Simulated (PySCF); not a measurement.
# C3H2O2 (propiolic acid): TPSSh/ANO-RCC-VDZP (sfX2C)

What is the vertical ionisation energy of C3H2O2 (propiolic acid) at TPSSh/ANO-RCC-VDZP (sfX2C)? The job is set up through a Python script.

Program for the calculation: PySCF 2.14.0.

### 1 The molecule

C3H2O2: 7 atoms, total charge 0, spin state singlet. As SMILES, `C#CC(=O)O`. The shape is that of a PBE0-D4/def2-TZVP optimisation. This is one conformer, not always the lowest.

Bond lengths: C1–C2 1.199 Å, C2–C3 1.444 Å, C3–O4 1.200 Å, C3–O5 1.338 Å, C1–H6 1.065 Å, O5–H7 0.968 Å. Angles: C1–C2–C3 177.4°, C2–C3–O4 124.1°, C2–C3–O5 111.7°, O4–C3–O5 124.2°, C2–C1–H6 179.9°, C3–O5–H7 106.5°.

### 2 A single-point energy at TPSSh/ANO-RCC-VDZP (sfX2C)

File calc.py:

```python
from pyscf import gto, dft

molecule = gto.Mole()
molecule.atom = [
    ('C', (-0.656500, 0.288200, 1.767700)),
    ('C', (-0.291900, 0.027300, 0.656000)),
    ('C', (0.108300, -0.341000, -0.681600)),
    ('O', (-0.291600, -1.313200, -1.259800)),
    ('O', (0.979600, 0.534500, -1.197100)),
    ('H', (-0.981400, 0.518800, 2.755700)),
    ('H', (1.194800, 0.217300, -2.086500)),
]
molecule.max_memory = 1860
molecule.verbose = 4
molecule.charge = 0
molecule.basis = 'ano-rcc-vdzp'
molecule.build()

mf = dft.RKS(molecule)
mf.xc = 'tpssh'
mf = mf.x2c()
mf.conv_tol = 1e-10
mf.grids.level = 4
mf.kernel()
if not mf.converged:
    mf = mf.newton().run(mf.mo_coeff, mf.mo_occ)

e_final = mf.e_tot
print('E(%s) = %.9f' % ('TPSSH', e_final))
```

Launch:

```console
$ OMP_NUM_THREADS=1 python calc.py
```

The log of the run:

```text
PySCF version 2.14.0

[INPUT] num. atoms = 7
[INPUT] num. electrons = 36
[INPUT] charge = 0
[INPUT] spin (= nelec alpha-beta = 2S) = 0
[INPUT] symmetry False subgroup None
[INPUT] Mole.unit = angstrom
[INPUT] Symbol           X                Y                Z      unit          X                Y                Z       unit  Magmom
[INPUT]  1 C     -0.656500000000   0.288200000000   1.767700000000 AA   -1.240605200777   0.544619069100   3.340468870394 Bohr   0.0
[INPUT]  2 C     -0.291900000000   0.027300000000   0.656000000000 AA   -0.551611055761   0.051589523201   1.239660337715 Bohr   0.0
[INPUT]  3 C      0.108300000000  -0.341000000000  -0.681600000000 AA    0.204657339290  -0.644396608477  -1.288037326504 Bohr   0.0
[INPUT]  4 O     -0.291600000000  -1.313200000000  -1.259800000000 AA   -0.551044137923  -2.481588346779  -2.380676971727 Bohr   0.0
[INPUT]  5 O      0.979600000000   0.534500000000  -1.197100000000 AA    1.851175711624   1.010058613580  -2.262191143717 Bohr   0.0
[INPUT]  6 H     -0.981400000000   0.518800000000   2.755700000000 AA   -1.854577218648   0.980389913424   5.207518281464 Bohr   0.0
[INPUT]  7 H      1.194800000000   0.217300000000  -2.086500000000 AA    2.257844773630   0.410637486868  -3.942913558905 Bohr   0.0

nuclear repulsion = 145.215934477736
number of shells = 19
number of NR pGTOs = 345
number of NR cGTOs = 80
basis = ano-rcc-vdzp
ecp = {}

******** <class 'pyscf.x2c.sfx2c1e.sfX2C1eRKS'> ********
method = sfX2C1eRKS
initial guess = minao
damping factor = 0
level_shift factor = 0
DIIS = <class 'pyscf.scf.diis.CDIIS'>
diis_start_cycle = 1
diis_space = 8
diis_damp = 0
SCF conv_tol = 1e-10
SCF conv_tol_grad = None
SCF max_cycles = 50
direct_scf = True
direct_scf_tol = 1e-13
XC library pyscf.dft.libxc version 7.0.0
    S. Lehtola, C. Steigemann, M. J.T. Oliveira, and M. A.L. Marques.,  SoftwareX 7, 1–5 (2018)
XC functionals = tpssh
radial grids:
    Treutler-Ahlrichs [JCP 102, 346 (1995); DOI:10.1063/1.469408] (M4) radial grids

becke partition: Becke, JCP 88, 2547 (1988); DOI:10.1063/1.454033
pruning grids: <function nwchem_prune>
grids dens level: 4
symmetrized grids: False
atomic radii adjust function: <function treutler_atomic_radii_adjust>
small_rho_cutoff = 0

******** <class 'pyscf.x2c.sfx2c1e.SpinFreeX2CHelper'> ********
approx = 1e
xuncontract = 1
Set gradient conv threshold to 1e-05
Initial guess from minao.
tot grids = 173760
init E= -266.935208381588
  HOMO = -0.345465547941481  LUMO = -0.124081559491033  gap/eV = 6.02417
cycle= 1 E= -265.970650213995  delta_E= 0.965  |g|= 0.955  |ddm|= 3.94
  HOMO = -0.124095553473166  LUMO = -0.0152267579836005  gap/eV = 2.96247
cycle= 2 E= -265.354801910373  delta_E= 0.616  |g|= 1.97  |ddm|= 2.23
  HOMO = -0.258777505987414  LUMO = -0.0599053706148904  gap/eV = 5.41159
cycle= 3 E= -266.108734430701  delta_E= -0.754  |g|= 0.456  |ddm|= 1.87
  HOMO = -0.271702032036303  LUMO = -0.0671100546808869  gap/eV = 5.56723
cycle= 4 E= -266.151622588371  delta_E= -0.0429  |g|= 0.113  |ddm|= 0.471
  HOMO = -0.280044397073791  LUMO = -0.074243425379839  gap/eV = 5.60013
cycle= 5 E= -266.15375745878  delta_E= -0.00213  |g|= 0.0416  |ddm|= 0.112
  HOMO = -0.276497775289871  LUMO = -0.070257919556588  gap/eV = 5.61207
cycle= 6 E= -266.154136801258  delta_E= -0.000379  |g|= 0.0169  |ddm|= 0.0456
  HOMO = -0.276575412119271  LUMO = -0.070015435607651  gap/eV = 5.62078
cycle= 7 E= -266.154203651077  delta_E= -6.68e-05  |g|= 0.0056  |ddm|= 0.0191
  HOMO = -0.276532812830976  LUMO = -0.0698144573918986  gap/eV = 5.62509
cycle= 8 E= -266.154211298431  delta_E= -7.65e-06  |g|= 0.00137  |ddm|= 0.00583
  HOMO = -0.276703344940133  LUMO = -0.069951618505657  gap/eV = 5.62600
cycle= 9 E= -266.15421179336  delta_E= -4.95e-07  |g|= 0.000123  |ddm|= 0.00143
  HOMO = -0.276698081832954  LUMO = -0.069939780385897  gap/eV = 5.62618
cycle= 10 E= -266.154211796501  delta_E= -3.14e-09  |g|= 2.68e-05  |ddm|= 0.000136
  HOMO = -0.276699088047174  LUMO = -0.0699409262245014  gap/eV = 5.62618
cycle= 11 E= -266.154211796658  delta_E= -1.57e-10  |g|= 5.72e-06  |ddm|= 2.35e-05
  HOMO = -0.276698417835155  LUMO = -0.0699406381854812  gap/eV = 5.62617
cycle= 12 E= -266.154211796665  delta_E= -7.45e-12  |g|= 5.14e-07  |ddm|= 6.36e-06
  HOMO = -0.276698585480222  LUMO = -0.0699407271785217  gap/eV = 5.62617
Extra cycle  E= -266.154211796666  delta_E= -5.12e-13  |g|= 9.14e-07  |ddm|= 1.4e-06
converged SCF energy = -266.154211796666
E(TPSSH) = -266.154211797
```

Wall time 33 s (1 thread of Arm Neoverse V2, shared host); peak memory 0.44 GiB.

### 3 The doublet cation at the same level

File input.xyz:

```xyz
7
C3H2O2
C     -0.656500     0.288200     1.767700
C     -0.291900     0.027300     0.656000
C      0.108300    -0.341000    -0.681600
O     -0.291600    -1.313200    -1.259800
O      0.979600     0.534500    -1.197100
H     -0.981400     0.518800     2.755700
H      1.194800     0.217300    -2.086500
```

File run.py:

```python
from pyscf import gto, dft

mol = gto.Mole()
mol.atom = 'input.xyz'
mol.spin = 1
mol.max_memory = 1860
mol.basis = 'ano-rcc-vdzp'
mol.charge = 1
mol.verbose = 3
mol.build()

mf = dft.UKS(mol)
mf.xc = 'tpssh'
mf = mf.sfx2c1e()
mf.grids.level = 4
mf.conv_tol = 1e-10
mf.kernel()
if not mf.converged:
    mf = mf.newton().run(mf.mo_coeff, mf.mo_occ)

energy = mf.e_tot
print('Final energy', energy)
```

Launch:

```console
$ OMP_NUM_THREADS=1 python run.py
```

The log of the run:

```text
WARN: HOMO -0.345465547941478 >= LUMO -0.34546554794148

converged SCF energy = -265.768004172096  <S^2> = 0.75866353  2S+1 = 2.0086448
Final energy -265.76800417209637
```

It took 72 s on 1 thread of Arm Neoverse V2, shared host; peak memory 0.47 GiB.

### 4 What came out

At TPSSh/ANO-RCC-VDZP (sfX2C):

| quantity | value |
| --- | --- |
| singlet C3H2O2: total energy | -266.15421 Eh |
| singlet C3H2O2: dipole moment | 1.71 D |
| singlet C3H2O2: HOMO energy | -7.53 eV |
| singlet C3H2O2: LUMO energy | -1.90 eV |
| singlet C3H2O2: HOMO–LUMO gap | 5.63 eV |
| doublet cation: total energy | -265.76800 Eh |
| doublet cation: HOMO energy (highest over α and β) | -15.00 eV |
| doublet cation: LUMO energy (lowest over α and β) | -13.48 eV |
| doublet cation: ⟨S²⟩ | 0.759 |
| vertical ionisation energy (to the doublet cation) | 10.509 eV |

**Reading.** Removing an electron at fixed nuclei costs 10.51 eV (1014 kJ/mol). The negative HOMO energy of the first species, 7.53 eV, lies 2.98 eV below that difference. Mulliken charges (singlet C3H2O2) run from -0.35 on O4 to +0.45 on C3.
